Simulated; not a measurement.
Data sheet: AlN (DFT)

AlN:
```xyz
2
Lattice="0.0000 2.1886 2.1886 2.1886 0.0000 2.1886 2.1886 2.1886 0.0000" Properties=species:S:1:pos:R:3 pbc="T T T"
Al     0.0000     0.0000     0.0000
N      1.0943     1.0943     1.0943
```

Space group F-43m (No. 216), zinc blende; conventional cell a = b = c = 4.3771 Å, α = β = γ = 90.00°.

Method: DFT-PBEsol with PAW potentials. Structure relaxed to zero pressure with the same functional. Other levels are named where they apply.

### Cell and energy

* **Volume per atom**: 10.48 Å³
* **Density**: 3.25 g/cm³
* **Formation energy from the elements (no fitted shifts)**: -1.44 eV/atom

### Electronic structure

- Band gap: 3.19 eV (indirect)
- Valence-band maximum: at Γ
- Conduction-band minimum: at X (3 equivalent valleys)
- Smallest direct gap on the standard path: 4.06 eV
- Electron effective mass: 0.32, 0.32, 0.52 mₑ (principal values)
- Hole effective mass, band 1 of 3 at the edge: 1.4 along [100], 4.3 along [111] (mₑ)
- Hole effective mass, band 2 of 3 at the edge: 1.4 along [100], 1.4 along [110], 4.3 along [111] (mₑ)
- Hole effective mass, band 3 of 3 at the edge: 0.31 along [100], 0.25 along [110], 0.24 along [111] (mₑ)
- HSE06 gap on the PBEsol cell: 4.55 eV

### Mechanics

- Bulk modulus (Birch–Murnaghan fit) = 200 GPa
- Pressure derivative B′ = 3.9
- Elastic constants (relaxed ions, GPa) = C11 = 286, C12 = 158, C44 = 179
- Mechanical stability = stable (all eigenvalues of C positive)
- Hill bulk and shear moduli = 201 and 119 GPa
- Young's modulus = 298 GPa
- Poisson's ratio = 0.25
- Debye temperature from the elastic constants = 914 K
- Piezoelectric stress constants (proper, relaxed ions, C/m²) = e14 = e25 = e36 = 0.58

### Dielectric response

- Electronic dielectric constant ε∞ (DFPT) = 4.65
- Born charges (a third of the trace) = Al +2.55, N -2.55 e

Measured values beside these (the calculation is for a static lattice, so differences also hold thermal and zero-point effects unless the basis says static lattice):

| quantity | measured | PBEsol | basis and source |
|---|---|---|---|
| gap (eV) | 5.34 | 3.19; HSE06 4.55 | temperature not stated; as given in Daiki Deguchi, Kazunori Sato, Hiori Kino et al., Japanese Journal of Applied Physics (2016), arXiv:1512.06930 |

Symmetry was held in the PBEsol relaxation. Signs of piezoelectric constants follow the polarity of the cell as given. The references are the lowest solids computed at this level, not always the standard phases (solids in place of the gases).

Potentials: the earlier of the program's two PAW sets. The files were generated under PBE; for other functionals the program regenerates the frozen cores, and for LDA and PBEsol the local potential too.
